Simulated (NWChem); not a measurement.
# C2H2 (SMILES C#C): B3LYP/6-31G(d) (spherical functions)

Aim: the vertical ionisation energy of C2H2 at B3LYP/6-31G* (spherical functions), from 2 runs. 

Program for the calculation: NWChem 7.3.0.

1 further run of the same task is left out (set aside as unsound or not needed).

**The experiment to reproduce.**

From NIST CCCBDB, for the gas: vertical ionisation energy 11.49 eV.

The runs below are set against these values where they give the same quantity.

## (1) The molecule

C2H2 has 4 atoms, charge 0, and is taken as a singlet. As SMILES, `C#C`. The shape is that of a PBE0-D4/def2-TZVP optimisation.

Bond lengths: C1–C2 1.197 Å, C1–H3 1.065 Å, C2–H4 1.065 Å. Angles: C1–C2–H4 180.0°, C2–C1–H3 180.0°.

## (2) The energy at B3LYP/6-31G(d) (spherical functions)

The input, run.nw:

```
START run
TITLE "C2H2 energy"
memory total 2200 mb
charge 0

GEOMETRY noautosym nocenter noautoz
  C        0.155500      -0.542100       0.200400
  C       -0.155500       0.542100      -0.200400
  H        0.432200      -1.506500       0.556900
  H       -0.432200       1.506500      -0.556900
END

BASIS spherical bse
  * library 6-31G*
END

DFT
  xc b3lyp
  grid fine
  convergence energy 1e-08
  iterations 100
  mulliken
  print low
END

TASK dft energy
```

On the command line:

```
nwchem run.nw > run.out
```

Log:

```text
Northwest Computational Chemistry Package (NWChem) 7.3.0
             --------------------------------------------------------

           Job information
           ---------------

    nwchem branch   = 7.3.0
    use scalapack   = T
    input           = run.nw
    prefix          = run.
    data base       = ./run.db
    status          = startup
    nproc           =        1

           Memory information
           ------------------

    heap     =     72089600 doubles =      550.0 Mbytes
    stack    =     72089597 doubles =      550.0 Mbytes
    global   =    144179200 doubles =     1100.0 Mbytes (distinct from heap & stack)
    total    =    288358397 doubles =     2200.0 Mbytes
    verify   = yes
    hardfail = no

           Directory information
           ---------------------

  0 permanent = .
  0 scratch   = .

                                NWChem Input Module
                                -------------------

                                    C2H2 energy
                                    -----------

 Scaling coordinates for geometry "geometry" by  1.889725989
 (inverse scale =  0.529177249)

                             Geometry "geometry" -> ""
                             -------------------------

 Output coordinates in angstroms (scale by  1.889725989 to convert to a.u.)

  No.       Tag          Charge          X              Y              Z
 ---- ---------------- ---------- -------------- -------------- --------------
    1 C                    6.0000     0.15550000    -0.54210000     0.20040000
    2 C                    6.0000    -0.15550000     0.54210000    -0.20040000
    3 H                    1.0000     0.43220000    -1.50650000     0.55690000
    4 H                    1.0000    -0.43220000     1.50650000    -0.55690000

      Atomic Mass
      -----------

      C                 12.000000
      H                  1.007825

 Effective nuclear repulsion energy (a.u.)      24.8454066110

            Nuclear Dipole moment (a.u.)
            ----------------------------
        X                 Y               Z
 ---------------- ---------------- ----------------
     0.0000000000     0.0000000000     0.0000000000

            XYZ format geometry
            -------------------
     4
 geometry
 C                     0.15550000    -0.54210000     0.20040000
 C                    -0.15550000     0.54210000    -0.20040000
 H                     0.43220000    -1.50650000     0.55690000
 H                    -0.43220000     1.50650000    -0.55690000

 ==============================================================================
                                internuclear distances
 ------------------------------------------------------------------------------
       center one      |      center two      | atomic units |  angstroms
 ------------------------------------------------------------------------------
    2 C                |   1 C                |     2.26204  |     1.19702
    3 H                |   1 C                |     2.01211  |     1.06476
    4 H                |   2 C                |     2.01211  |     1.06476
 ------------------------------------------------------------------------------
                         number of included internuclear distances:          3
 ==============================================================================

 ==============================================================================
                                 internuclear angles
 ------------------------------------------------------------------------------
        center 1       |       center 2       |       center 3       |  degrees
 ------------------------------------------------------------------------------
    2 C                |   1 C                |   3 H                |   180.00
    1 C                |   2 C                |   4 H                |   180.00
 ------------------------------------------------------------------------------
                            number of included internuclear angles:          2
 ==============================================================================

 Summary of "ao basis" -> "" (spherical)
 ------------------------------------------------------------------------------
       Tag                 Description            Shells   Functions and Types
 ---------------- ------------------------------  ------  ---------------------
 *                           6-31G*                   on all atoms

                                 NWChem DFT Module
                                 -----------------

                                    C2H2 energy

                      Basis "ao basis" -> "ao basis" (spherical)
                      -----
  [basis functions not shown]

 Summary of "ao basis" -> "ao basis" (spherical)
 ------------------------------------------------------------------------------
       Tag                 Description            Shells   Functions and Types
 ---------------- ------------------------------  ------  ---------------------
 C                           6-31G*                  6       14   3s2p1d
 H                           6-31G*                  2        2   2s

  Caching 1-el integrals
   Time after variat. SCF:      0.0

     ---------------------------------------------
      Total Density - Mulliken Population Analysis
     ---------------------------------------------

    Atom       Charge   Shell Charges
 -----------   ------   -------------------------------------------------------
    1 C    6     6.28   2.00  0.75  1.90  0.62  0.97  0.03
    2 C    6     6.28   2.00  0.75  1.90  0.62  0.97  0.03
    3 H    1     0.72   0.43  0.30
    4 H    1     0.72   0.43  0.30
   Time prior to 1st pass:      0.0

           Memory utilization after 1st SCF pass:
           Heap Space remaining (MW):       37.85            37845056
          Stack Space remaining (MW):       72.09            72089268

   convergence    iter        energy       DeltaE   RMS-Dens  Diis-err    time
 ---------------- ----- ----------------- --------- --------- ---------  ------
 d= 0,ls=0.0,diis     1    -77.2991973654 -1.02D+02  1.37D-02  1.91D-01     0.2
 d= 0,ls=0.0,diis     2    -77.3222414423 -2.30D-02  3.61D-03  1.07D-02     0.3
 d= 0,ls=0.0,diis     3    -77.3234057870 -1.16D-03  9.87D-04  1.87D-03     0.4
 d= 0,ls=0.0,diis     4    -77.3236506992 -2.45D-04  1.81D-04  7.29D-05     0.5
 d= 0,ls=0.0,diis     5    -77.3236619401 -1.12D-05  9.97D-06  1.36D-07     0.6
 d= 0,ls=0.0,diis     6    -77.3236619606 -2.05D-08  6.82D-07  4.81D-10     0.7
 d= 0,ls=0.0,diis     7    -77.3236619607 -8.25D-11  3.52D-08  2.67D-13     0.8

         Total DFT energy =      -77.323661960688
      One electron energy =     -152.163391958110
           Coulomb energy =       61.518008782992
    Exchange-Corr. energy =      -11.523685396539
 Nuclear repulsion energy =       24.845406610968

 Numeric. integr. density =       13.999999833752

     Total iterative time =      0.8s

     ---------------------------------------------
      Total Density - Mulliken Population Analysis
     ---------------------------------------------

    Atom       Charge   Shell Charges
 -----------   ------   -------------------------------------------------------
    1 C    6     6.19   2.00  0.69  2.00  0.56  0.91  0.02
    2 C    6     6.19   2.00  0.69  2.00  0.56  0.91  0.02
    3 H    1     0.81   0.51  0.30
    4 H    1     0.81   0.51  0.30

     -------------------------------------------
      Total Density - Lowdin Population Analysis
     -------------------------------------------

    Atom       Charge   Shell Charges
 -----------   ------   -------------------------------------------------------
    1 C    6     6.16   1.99  0.56  1.81  0.46  1.31  0.05
    2 C    6     6.16   1.99  0.56  1.81  0.46  1.31  0.05
    3 H    1     0.84   0.47  0.37
    4 H    1     0.84   0.47  0.37

 Task  times  cpu:        0.8s     wall:        0.8s
 Total times  cpu:        0.8s     wall:        0.8s
```

Run time: 1.4 s. Hardware: 1 thread of Intel Xeon 6975P-C (Granite Rapids), shared host; peak memory 0.11 GiB.

## (3) The doublet cation, same level

The input, nw.nw:

```
START nw
TITLE "C2H2"
memory 2200 mb
charge 1

GEOMETRY units bohr noautosym nocenter noautoz
  C    0.29385241  -1.02442053   0.37870112
  C   -0.29385241   1.02442053  -0.37870112
  H    0.81673963  -2.84687241   1.05238848
  H   -0.81673963   2.84687241  -1.05238848
END

BASIS "ao basis" spherical bse
  * library 6-31G*
END

DFT
  xc b3lyp
  mult 2
  grid fine
  convergence energy 1e-08
  iterations 100
  mulliken
  print low
END

TASK dft energy
```

On the command line:

```
nwchem nw.nw > nw.out
```

Log:

```text
Northwest Computational Chemistry Package (NWChem) 7.3.0
             --------------------------------------------------------

           Job information
           ---------------

    nwchem branch   = 7.3.0
    use scalapack   = T
    input           = nw.nw
    prefix          = nw.
    data base       = ./nw.db
    status          = startup
    nproc           =        1

           Memory information
           ------------------

    heap     =     72089600 doubles =      550.0 Mbytes
    stack    =     72089597 doubles =      550.0 Mbytes
    global   =    144179200 doubles =     1100.0 Mbytes (distinct from heap & stack)
    total    =    288358397 doubles =     2200.0 Mbytes
    verify   = yes
    hardfail = no

           Directory information
           ---------------------

  0 permanent = .
  0 scratch   = .

                                NWChem Input Module
                                -------------------

                                       C2H2
                                       ----

                             Geometry "geometry" -> ""
                             -------------------------

 Output coordinates in a.u. (scale by  1.000000000 to convert to a.u.)

  No.       Tag          Charge          X              Y              Z
 ---- ---------------- ---------- -------------- -------------- --------------
    1 C                    6.0000     0.29385241    -1.02442053     0.37870112
    2 C                    6.0000    -0.29385241     1.02442053    -0.37870112
    3 H                    1.0000     0.81673963    -2.84687241     1.05238848
    4 H                    1.0000    -0.81673963     2.84687241    -1.05238848

      Atomic Mass
      -----------

      C                 12.000000
      H                  1.007825

 Effective nuclear repulsion energy (a.u.)      24.8454048231

            Nuclear Dipole moment (a.u.)
            ----------------------------
        X                 Y               Z
 ---------------- ---------------- ----------------
     0.0000000000     0.0000000000     0.0000000000

            XYZ format geometry
            -------------------
     4
 geometry
 C                     0.15550001    -0.54210004     0.20040002
 C                    -0.15550001     0.54210004    -0.20040002
 H                     0.43220003    -1.50650011     0.55690004
 H                    -0.43220003     1.50650011    -0.55690004

 ==============================================================================
                                internuclear distances
 ------------------------------------------------------------------------------
       center one      |      center two      | atomic units |       a.u.
 ------------------------------------------------------------------------------
    2 C                |   1 C                |     2.26204  |     2.26204
    3 H                |   1 C                |     2.01211  |     2.01211
    4 H                |   2 C                |     2.01211  |     2.01211
 ------------------------------------------------------------------------------
                         number of included internuclear distances:          3
 ==============================================================================

 ==============================================================================
                                 internuclear angles
 ------------------------------------------------------------------------------
        center 1       |       center 2       |       center 3       |  degrees
 ------------------------------------------------------------------------------
    2 C                |   1 C                |   3 H                |   180.00
    1 C                |   2 C                |   4 H                |   180.00
 ------------------------------------------------------------------------------
                            number of included internuclear angles:          2
 ==============================================================================

 Summary of "ao basis" -> "" (spherical)
 ------------------------------------------------------------------------------
       Tag                 Description            Shells   Functions and Types
 ---------------- ------------------------------  ------  ---------------------
 *                           6-31G*                   on all atoms

                                 NWChem DFT Module
                                 -----------------

                                       C2H2

                      Basis "ao basis" -> "ao basis" (spherical)
                      -----
  [basis functions not shown]

 Summary of "ao basis" -> "ao basis" (spherical)
 ------------------------------------------------------------------------------
       Tag                 Description            Shells   Functions and Types
 ---------------- ------------------------------  ------  ---------------------
 C                           6-31G*                  6       14   3s2p1d
 H                           6-31G*                  2        2   2s

  Caching 1-el integrals
   Time after variat. SCF:      0.0

     ---------------------------------------------
      Total Density - Mulliken Population Analysis
     ---------------------------------------------

    Atom       Charge   Shell Charges
 -----------   ------   -------------------------------------------------------
    1 C    6     5.94   2.00  0.88  1.93  0.59  0.50  0.04
    2 C    6     5.94   2.00  0.88  1.93  0.59  0.50  0.04
    3 H    1     0.56   0.38  0.18
    4 H    1     0.56   0.38  0.18

     --------------------------------------------
      Spin Density - Mulliken Population Analysis
     --------------------------------------------

    Atom       Charge   Shell Charges
 -----------   ------   -------------------------------------------------------
    1 C    6     0.50  -0.00 -0.00  0.35  0.00  0.14  0.01
    2 C    6     0.50  -0.00 -0.00  0.35 -0.00  0.14  0.01
    3 H    1    -0.00  -0.00 -0.00
    4 H    1    -0.00  -0.00 -0.00
   Time prior to 1st pass:      0.0

           Memory utilization after 1st SCF pass:
           Heap Space remaining (MW):       37.85            37845032
          Stack Space remaining (MW):       72.09            72089156

   convergence    iter        energy       DeltaE   RMS-Dens  Diis-err    time
 ---------------- ----- ----------------- --------- --------- ---------  ------
 d= 0,ls=0.0,diis     1    -76.8746422020 -1.02D+02  8.82D-03  9.00D-02     0.2
                                                     9.95D-03  8.96D-02
 d= 0,ls=0.0,diis     2    -76.9026710514 -2.80D-02  4.06D-03  2.22D-02     0.4
                                                     3.44D-03  1.71D-02
 d= 0,ls=0.0,diis     3    -76.9137595366 -1.11D-02  5.45D-04  6.88D-04     0.5
                                                     6.38D-04  6.94D-04
 d= 0,ls=0.0,diis     4    -76.9141693351 -4.10D-04  3.98D-05  2.61D-06     0.7
                                                     5.66D-05  1.86D-06
 d= 0,ls=0.0,diis     5    -76.9141711272 -1.79D-06  1.71D-05  1.12D-07     0.9
                                                     1.98D-05  1.94D-07
 d= 0,ls=0.0,diis     6    -76.9141713206 -1.93D-07  4.97D-06  9.12D-09     1.0
                                                     3.36D-06  3.41D-09
 d= 0,ls=0.0,diis     7    -76.9141713287 -8.02D-09  9.67D-08  1.90D-11     1.2
                                                     2.40D-07  5.09D-11

         Total DFT energy =      -76.914171328666
      One electron energy =     -146.978803694065
           Coulomb energy =       56.436456554686
    Exchange-Corr. energy =      -11.217229012375
 Nuclear repulsion energy =       24.845404823088

 Numeric. integr. density =       12.999999851349

     Total iterative time =      1.1s

     ---------------------------------------------
      Total Density - Mulliken Population Analysis
     ---------------------------------------------

    Atom       Charge   Shell Charges
 -----------   ------   -------------------------------------------------------
    1 C    6     5.86   2.00  0.77  1.89  0.56  0.62  0.03
    2 C    6     5.86   2.00  0.77  1.89  0.56  0.62  0.03
    3 H    1     0.64   0.48  0.16
    4 H    1     0.64   0.48  0.16

     --------------------------------------------
      Spin Density - Mulliken Population Analysis
     --------------------------------------------

    Atom       Charge   Shell Charges
 -----------   ------   -------------------------------------------------------
    1 C    6     0.52   0.00  0.01  0.34  0.01  0.14  0.00
    2 C    6     0.52   0.00  0.01  0.34  0.01  0.14  0.00
    3 H    1    -0.02  -0.01 -0.01
    4 H    1    -0.02  -0.01 -0.01

     -------------------------------------------
      Total Density - Lowdin Population Analysis
     -------------------------------------------

    Atom       Charge   Shell Charges
 -----------   ------   -------------------------------------------------------
    1 C    6     5.76   1.99  0.61  1.69  0.45  0.97  0.05
    2 C    6     5.76   1.99  0.61  1.69  0.45  0.97  0.05
    3 H    1     0.74   0.44  0.30
    4 H    1     0.74   0.44  0.30

     ------------------------------------------
      Spin Density - Lowdin Population Analysis
     ------------------------------------------

    Atom       Charge   Shell Charges
 -----------   ------   -------------------------------------------------------
    1 C    6     0.51   0.00  0.01  0.31  0.00  0.19  0.01
    2 C    6     0.51   0.00  0.01  0.31  0.00  0.19  0.01
    3 H    1    -0.01  -0.01 -0.00
    4 H    1    -0.01  -0.01 -0.00

     --------------------------
     Expectation value of S2:
     --------------------------
      <S2> =      0.7515 (Exact =     0.7500)

 Task  times  cpu:        1.2s     wall:        1.2s
 Total times  cpu:        1.2s     wall:        1.2s
```

Run time: 1.8 s. Hardware: 1 thread of Intel Xeon 6975P-C (Granite Rapids), shared host; peak memory 0.11 GiB.

## (4) Outcome

Level: B3LYP/6-31G* (spherical functions).

```
                                          quantity         value
                        singlet C2H2: total energy  -77.32366 Eh
                      doublet cation: total energy  -76.91417 Eh
                              doublet cation: ⟨S²⟩         0.751
vertical ionisation energy (to the doublet cation)     11.143 eV
```

The vertical ionisation energy comes to 11.14 eV (1075 kJ/mol). The measured vertical value is 11.49 eV (NIST CCCBDB): this level is 0.35 eV (3 %) too low.
